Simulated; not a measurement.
**CO (SMILES [C-]#[O+]): r2SCAN0/STO-3G**

Aim: the vertical ionisation energy of CO at r2SCAN0/STO-3G, from 2 runs. 

Program for the calculation: unnamed code.

38 further runs of the same task are left out: 10 that didn't finish, 28 set aside as unsound or not needed.

**Experimental background.**

From NIST CCCBDB, for the gas: vertical ionisation energy 14.01 eV.

The runs below are set against these values where they give the same quantity.

**1. Starting point**

The species is CO (2 atoms), meant as a singlet with charge 0. As SMILES, `[C-]#[O+]`. The coordinates come from a PBE0-D4/def2-TZVP relaxation.

Bond lengths: C1–O2 1.123 Å.

**2. A single-point energy at r2SCAN0/STO-3G**

The input, run.yaml:

```yaml
crystal:
  periodic: [false, false, false]
  atoms:
    - symbol: C
      position_ang: [0.479900, -0.155100, 0.247200]
    - symbol: O
      position_ang: [-0.479900, 0.155100, -0.247200]
basis:
  gaussian:
    orbitals: STO-3G
hamiltonian:
  xc: {name: r2SCAN0}
accuracy: high
```

Started as:

```console
dft run run.yaml --threads 1 --pin off --max-ram 2610MiB --events-out events.jsonl --progress --plain --runs-dir runs
```

Output:

```text
Warning: RAYON_NUM_THREADS=1 ignored (pool sized by the plan → 1); use --threads N
Functional definition: r2SCAN0
  name "r2SCAN0"
  parameter a = 0.25
  parameter k0 = 0.174
  parameter k1 = 0.065
  parameter a1 = 4.9479
  exchange = (1 - a)*r2scan_x(k0 = k0, k1 = k1, a1 = a1) + a*exact_x
  correlation = r2scan_c
149 factors; integrals over basis functions are off by at most 8.6e-9 eV
mean field evaluation 1: about -3039.9013 eV, gradient 4.6e0 eV
mean field evaluation 2: about -3039.8762 eV, gradient 6.3e0 eV
mean field evaluation 4: about -3039.9668 eV, gradient 8.1e-2 eV
mean field evaluation 8: about -3039.9432 eV, gradient 1.0e-4 eV
mean field -3039.94324586 eV, -111.7158537376 hartree, gradient 2.9e-8 eV, S^2 0.000000; 0 other end points of the search recorded, 0 dependent functions left out
reference -3039.94324597 eV, -111.7158537419 hartree; 7, 7 occupied and 3, 3 virtual orbitals, 149 factors
Total energy: -3039.94324597 eV, -111.7158537419 hartree
```

It took 0.64 s on 1 thread of Intel Xeon Platinum 8375C at 2.90GHz (Ice Lake), shared host; peak memory 0.11 GiB.

**3. The doublet cation, same level**

The input, molecule.yaml:

```yaml
basis:
  gaussian: {orbitals: STO-3G}
crystal:
  periodic: [false, false, false]
  atoms:
    - symbol: C
      position_ang: [0.479900, -0.155100, 0.247200]
    - symbol: O
      position_ang: [-0.479900, 0.155100, -0.247200]
total_charge: 1
magnetization: {spin_polarized: true, initial_magnetization: 1}
hamiltonian: {xc: {name: r2SCAN0}}
accuracy: high
```

Started as:

```console
dft run molecule.yaml --threads 1 --pin off --max-ram 2610MiB --events-out events.jsonl --progress --plain --runs-dir runs
```

Output (excerpt; [...] marks lines left out):

```text
Warning: RAYON_NUM_THREADS=1 ignored (pool sized by the plan → 1); use --threads N
[... 8 set-up lines as earlier in the session ...]
149 factors; integrals over basis functions are off by at most 8.6e-9 eV
mean field evaluation 1: about -3020.5797 eV, gradient 3.5e1 eV
mean field evaluation 2: about -2968.5598 eV, gradient 1.1e2 eV
mean field evaluation 4: about -3027.5944 eV, gradient 7.2e-1 eV
mean field evaluation 8: about -3027.6013 eV, gradient 1.6e-1 eV
mean field evaluation 16: about -3027.6015 eV, gradient 3.6e-6 eV
mean field -3027.60153030 eV, -111.2623040564 hartree, gradient 2.7e-9 eV, S^2 0.794225; 0 other end points of the search recorded, 0 dependent functions left out
reference -3027.60153050 eV, -111.2623040639 hartree; 7, 6 occupied and 3, 4 virtual orbitals, 149 factors
Total energy: -3027.60153050 eV, -111.2623040639 hartree
```

Run time: 1.1 s. Hardware: 1 thread of Intel Xeon Platinum 8375C at 2.90GHz (Ice Lake), shared host; peak memory 0.15 GiB.

**4. Summary of results**

Level: r2SCAN0/STO-3G.

```
                                          quantity          value
                          singlet CO: total energy  -111.71585 Eh
                      doublet cation: total energy  -111.26230 Eh
                              doublet cation: ⟨S²⟩          0.794
vertical ionisation energy (to the doublet cation)      12.342 eV
```

**Reading.** The vertical ionisation energy comes to 12.34 eV (285 kcal/mol). The measured vertical value is 14.01 eV (NIST CCCBDB): this level is 1.67 eV (12 %) too low. In a minimal basis such a difference can be off by several eV, whatever the method.
